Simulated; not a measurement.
# BF (singlet): wave-function methods side by side at distance B1–F2 = 4.284 Å, cc-pVDZ

How much of the correlation energy of BF (singlet) does each wave-function method recover here?

Computed with an electronic-structure code, Gaussian basis. Level: cc-pVDZ, core rule «outside noble gas», up to 2 orbitals frozen.

The runs, in order: UHF; CCSD(T) on RHF; CCSD(T) on UHF; BCCD(T) on RHF; CISD; CCSDT(Q) on RHF; CCSDT(Q) on UHF; CASSCF and MRCISD+Q, 2 electrons in 2 orbitals; CASSCF and NEVPT2, 2 electrons in 2 orbitals; CASSCF and MRCISD+Q, 10 electrons in 8 orbitals; CASSCF and NEVPT2, 10 electrons in 8 orbitals.

32 further runs of the same task are left out: 14 for a known fault of the program, 14 that didn't finish, 4 set aside as unsound or not needed.

### Step 1. What is computed

The geometry derives from a PBE0/def2-TZVP stationary point (not a proven minimum). One bond is set to the value named and the two fragments are kept rigid.

2 atoms, charge 0, spin multiplicity 1.

Atoms are counted from 1 here; the program's logs count them from 0.

No contacts short enough for the rule that draws bonds.

In the tables R marks a restricted determinant and U an unrestricted one; 'pair' is the active space of 2 electrons in 2 orbitals; 'valence' is the active space of 10 electrons in 8 orbitals; energies count from the table's Hartree-Fock row.

### Step 2. UHF

File in.yaml:

```yaml
crystal:
  periodic: [false, false, false]
  atoms:
    - {symbol: B, position_ang: [0.000000, 0.000000, 0.000000]}
    - {symbol: F, position_ang: [0.000000, 0.000000, 4.284000]}
basis:
  gaussian: {orbitals: cc-pVDZ}
magnetization: {spin_polarized: true, initial_magnetization: 0}
hamiltonian: {xc: hf}
output: {orbitals: {seedname: orbitals}}
```

On the command line:

```
$ dft run in.yaml --threads 1 --pin off --events-out ev --progress --plain --max-ram 2393MiB
```

Log:

```text
Functional definition: HF
  name "HF"
  cite "Fock, Z. Phys. 61, 126 (1930) doi:10.1007/BF01340294"
  parent pbe
  exchange = exact_x
  correlation = 0
260 factors; integrals over basis functions are off by at most 4.7e-4 eV
mean field evaluation 1: about -3364.2937 eV, gradient 2.8e1 eV
mean field evaluation 2: about -3364.2937 eV, gradient 2.8e1 eV
mean field evaluation 4: about -3365.6180 eV, gradient 1.9e1 eV
mean field evaluation 8: about -3367.1732 eV, gradient 1.0e0 eV
mean field evaluation 16: about -3367.1877 eV, gradient 1.8e-2 eV
mean field evaluation 32: about -3371.6420 eV, gradient 1.2e-5 eV
mean field evaluation 64: about -3370.9028 eV, gradient 9.5e0 eV
mean field evaluation 96: about -3364.7576 eV, gradient 1.1e1 eV
mean field evaluation 128: about -3371.6391 eV, gradient 2.9e-3 eV
mean field evaluation 160: about -3371.6218 eV, gradient 6.6e-1 eV
mean field evaluation 192: about -3371.6295 eV, gradient 1.0e-2 eV
mean field evaluation 224: about -3371.6365 eV, gradient 5.4e-1 eV
mean field evaluation 256: about -3367.6833 eV, gradient 3.5e0 eV
mean field -3371.64203789 eV, -123.9055595114 hartree, gradient 3.9e-6 eV, S^2 1.008643; 5 other end points of the search recorded, 0 dependent functions left out
reference -3371.64203789 eV, -123.9055595114 hartree; 7, 7 occupied and 21, 21 virtual orbitals, 260 factors
Total energy: -3371.64203789 eV, -123.9055595114 hartree
```

Run time: 0.39 s. Hardware: 1 thread of Intel Xeon Platinum 8488C, shared host.

From the report: ⟨S²⟩ of the determinant 1.009 (pure singlet: 0.00). The determinant is far from a pure spin state, so its energy mixes those of several spin states (harmless only where they are near-degenerate, as at dissociation).

The unrestricted solution breaks the spin symmetry, so the restricted determinant is unstable here.

### Step 3. CCSD(T) on RHF

File in.yaml:

```yaml
crystal:
  periodic: [false, false, false]
  atoms:
    - {symbol: B, position_ang: [0.000000, 0.000000, 0.000000]}
    - {symbol: F, position_ang: [0.000000, 0.000000, 4.284000]}
basis:
  gaussian: {orbitals: cc-pVDZ}
magnetization: {spin_polarized: false}
correlation: {method: ccsd_t, electrons: outside_noble_gas}
```

The command is unchanged.

Log (excerpt; [...] marks lines left out):

```text
Functional definition: HF
  name "HF"
  cite "Fock, Z. Phys. 61, 126 (1930) doi:10.1007/BF01340294"
  parent pbe
[...]
260 factors; integrals over basis functions are off by at most 4.7e-4 eV
[...]
mean field -3367.18770618 eV, -123.7418658403 hartree, gradient 1.0e-6 eV, S^2 0.000000; 4 other end points of the search recorded, 0 dependent functions left out; unrestricted orbitals would lower it
[...]
unrestricted determinant -3371.64203789 eV, -123.9055595114 hartree, S^2 1.0086
2 core orbitals not correlated: weight in the atoms' cores, before any rotation towards them, 1.000 or more for the frozen orbitals, at most 0.000 for the correlated occupied ones
reference -3367.18770618 eV, -123.7418658403 hartree; 5, 5 occupied and 21, 21 virtual orbitals, 260 factors
second order -7.71390812 eV of doubles, -0.00000000 eV of singles
cycle   1  -6.77219801 eV  change   -3.1e-1 eV  update   2.6e-1
[...]
cycle  54  -9.23362441 eV  change   -2.9e-6 eV  update   6.9e-7
perturbative correction -10.28018831 eV, -0.3777899521 hartree
WARN: the results are in doubt because among natural orbitals full CI differs from the method by +0.233 eV
Total energy: -3386.70151890 eV, -124.4589852309 hartree
In doubt: among natural orbitals full CI differs from the method by +0.233 eV
```

Run time: 0.69 s. Hardware: 1 thread of Intel Xeon Platinum 8488C, shared host.

From the report: correlation -19.5138 eV; T1 0.270; largest double amplitude 1.34. Mind the lines of doubt at the end of the log.

### Step 4. CCSD(T) on UHF

in.yaml: that of step 3 with these lines changed.

```diff
@@ -7,3 +7,3 @@
   gaussian: {orbitals: cc-pVDZ}
-magnetization: {spin_polarized: false}
+magnetization: {spin_polarized: true, initial_magnetization: 0}
 correlation: {method: ccsd_t, electrons: outside_noble_gas}
```

The command is unchanged.

Log (excerpt; [...] marks lines left out):

```text
Functional definition: HF
  name "HF"
  cite "Fock, Z. Phys. 61, 126 (1930) doi:10.1007/BF01340294"
  parent pbe
[...]
260 factors; integrals over basis functions are off by at most 4.7e-4 eV
[...]
mean field -3371.64203789 eV, -123.9055595114 hartree, gradient 1.0e-6 eV, S^2 1.008643; 26 other end points of the search recorded, 0 dependent functions left out
determinant -3371.64203789 eV, -123.9055595114 hartree, with singles and doubles -3377.36216929 eV, -124.1157704630 hartree
determinant -3371.63908978 eV, -123.9054511702 hartree, with singles and doubles -3377.35804777 eV, -124.1156190000 hartree
determinant -3371.63720492 eV, -123.9053819030 hartree, with singles and doubles -3377.35620456 eV, -124.1155512633 hartree
determinant -3371.62988875 eV, -123.9051130386 hartree, with singles and doubles -3377.34850646 eV, -124.1152683635 hartree
[...]
determinant -3371.63720492 eV, -123.9053819030 hartree, with singles and doubles -3377.35605031 eV, -124.1155455949 hartree
determinant -3371.62988875 eV, -123.9051130386 hartree, with singles and doubles -3377.34838394 eV, -124.1152638609 hartree
determinant -3371.62949016 eV, -123.9050983910 hartree, with singles and doubles -3377.34833697 eV, -124.1152621349 hartree
determinant -3367.18770618 eV, -123.7418658403 hartree, with singles and doubles -3376.42134082 eV, -124.0811956544 hartree
2 core orbitals not correlated: weight in the atoms' cores, before any rotation towards them, 1.000 or more for the frozen orbitals, at most 0.000 for the correlated occupied ones
reference -3371.64203789 eV, -123.9055595114 hartree; 5, 5 occupied and 21, 21 virtual orbitals, 260 factors
second order -4.82199510 eV of doubles, -0.00000000 eV of singles
cycle   1  -5.72002791 eV  change    6.4e-6 eV  update   5.2e-6
perturbative correction -0.04619245 eV, -0.0016975414 hartree
Total energy: -3377.40825826 eV, -124.1174642014 hartree
```

Wall time 4.9 s (1 thread of Intel Xeon Platinum 8488C, shared host).

From the report: ⟨S²⟩ of the determinant 1.009 (pure singlet: 0.00); correlation -5.7662 eV; T1 0.007; largest double amplitude 0.13. The determinant is far from a pure spin state, so its energy mixes those of several spin states (harmless only where they are near-degenerate, as at dissociation).

### Step 5. BCCD(T) on RHF

File in.yaml:

```yaml
crystal:
  periodic: [false, false, false]
  atoms:
    - {symbol: B, position_ang: [0.000000, 0.000000, 0.000000]}
    - {symbol: F, position_ang: [0.000000, 0.000000, 4.284000]}
basis:
  gaussian: {orbitals: cc-pVDZ}
magnetization: {spin_polarized: false}
correlation: {method: bccd_t, electrons: outside_noble_gas}
```

The command is unchanged.

Log (excerpt; [...] marks lines left out):

```text
Functional definition: HF
  name "HF"
  cite "Fock, Z. Phys. 61, 126 (1930) doi:10.1007/BF01340294"
  parent pbe
[...]
260 factors; integrals over basis functions are off by at most 4.7e-4 eV
[...]
mean field -3367.18770618 eV, -123.7418658403 hartree, gradient 1.0e-6 eV, S^2 0.000000; 4 other end points of the search recorded, 0 dependent functions left out; unrestricted orbitals would lower it
[...]
unrestricted determinant -3371.64203789 eV, -123.9055595114 hartree, S^2 1.0086
2 core orbitals not correlated: weight in the atoms' cores, before any rotation towards them, 1.000 or more for the frozen orbitals, at most 0.000 for the correlated occupied ones
reference -3367.18770618 eV, -123.7418658403 hartree; 5, 5 occupied and 21, 21 virtual orbitals, 260 factors
second order -7.71390812 eV of doubles, -0.00000000 eV of singles
cycle   1  -6.75110740 eV  change   -2.9e-1 eV  update   2.6e-1
[...]
cycle  37  -9.33521099 eV  change   -9.3e-7 eV  update   1.6e-6
perturbative correction -1.14347242 eV, -0.0420218364 hartree
WARN: these amplitudes may be one of several solutions (largest doubles amplitude 0.72, level shift 14.35 eV)
WARN: in the space of 8 natural orbitals, full CI finds another state of this spin 0.212 eV below this run's state, or below the method's energy where it doesn't find this run's state
Total energy: -3377.66638959 eV, -124.1269503529 hartree
```

It took 0.93 s on 1 thread of Intel Xeon Platinum 8488C, shared host.

From the report: correlation -10.4787 eV; largest double amplitude 0.72. The report flags that the cluster equations may have other roots.

### Step 6. CISD

File in.yaml:

```yaml
crystal:
  periodic: [false, false, false]
  atoms:
    - {symbol: B, position_ang: [0.000000, 0.000000, 0.000000]}
    - {symbol: F, position_ang: [0.000000, 0.000000, 4.284000]}
basis:
  gaussian: {orbitals: cc-pVDZ}
correlation: {active_space: {ras: {orbitals: [5, 0, 21], electrons: 10, max_holes: 2, max_particles: 2}, fixed_orbitals: true}}
```

Same command.

Log:

```text
Functional definition: HF
  name "HF"
  cite "Fock, Z. Phys. 61, 126 (1930) doi:10.1007/BF01340294"
  parent pbe
  exchange = exact_x
  correlation = 0
260 factors; integrals over basis functions are off by at most 4.7e-4 eV
mean field evaluation 1: about -3364.2937 eV, gradient 4.0e1 eV
mean field evaluation 2: about -3364.2937 eV, gradient 4.0e1 eV
mean field evaluation 4: about -3365.6180 eV, gradient 2.6e1 eV
mean field evaluation 8: about -3367.1732 eV, gradient 1.5e0 eV
mean field evaluation 16: about -3367.1877 eV, gradient 1.0e-6 eV
mean field evaluation 32: about -3367.0995 eV, gradient 1.2e0 eV
mean field -3367.18770618 eV, -123.7418658403 hartree, gradient 1.0e-6 eV, S^2 0.000000; 4 other end points of the search recorded, 0 dependent functions left out
reference -3367.18770618 eV, -123.7418658403 hartree; 7, 7 occupied and 21, 21 virtual orbitals, 260 factors
state -3374.66522142 eV, -124.0166594568 hartree
Total energy: -3374.66522142 eV, -124.0166594568 hartree
```

Wall time 0.57 s (1 thread of Intel Xeon Platinum 8488C, shared host).

From the report: 4,140 determinants.

### Step 7. CCSDT(Q) on RHF

File in.yaml:

```yaml
crystal:
  periodic: [false, false, false]
  atoms:
    - {symbol: B, position_ang: [0.000000, 0.000000, 0.000000]}
    - {symbol: F, position_ang: [0.000000, 0.000000, 4.284000]}
basis:
  gaussian: {orbitals: cc-pVDZ}
magnetization: {spin_polarized: false}
correlation: {method: ccsdt_q, electrons: outside_noble_gas}
```

Same command.

Log (excerpt; [...] marks lines left out):

```text
Functional definition: HF
  name "HF"
  cite "Fock, Z. Phys. 61, 126 (1930) doi:10.1007/BF01340294"
  parent pbe
[...]
408 factors; integrals over basis functions are off by at most 1.7e-7 eV
[...]
mean field -3367.18769392 eV, -123.7418653899 hartree, gradient 1.0e-6 eV, S^2 0.000000; 4 other end points of the search recorded, 0 dependent functions left out; unrestricted orbitals would lower it
unrestricted determinant -3371.64205603 eV, -123.9055601782 hartree, S^2 1.0086
2 core orbitals not correlated: weight in the atoms' cores, before any rotation towards them, 1.000 or more for the frozen orbitals, at most 0.000 for the correlated occupied ones
reference -3367.18769392 eV, -123.7418653899 hartree; 5, 5 occupied and 21, 21 virtual orbitals, 408 factors
second order -7.71394422 eV of doubles, -0.00000000 eV of singles
cycle   1  -6.77220120 eV  change   -3.1e-1 eV  update   2.7e-1
[...]
cycle  72  -10.20083161 eV  change   -2.2e-8 eV  update   1.1e-7
perturbative correction -0.18409577 eV, -0.0067653947 hartree
WARN: the results are in doubt because among natural orbitals full CI differs from the method by -0.127 eV
Total energy: -3377.57262130 eV, -124.1235044320 hartree
In doubt: among natural orbitals full CI differs from the method by -0.127 eV
```

Run time: 4.3 s. Hardware: 1 thread of Intel Xeon Platinum 8488C, shared host.

From the report: correlation -10.3849 eV; T1 0.311; largest double amplitude 1.82. The program marks this result as in doubt; its last lines say why.

[end of part 1 of 2]
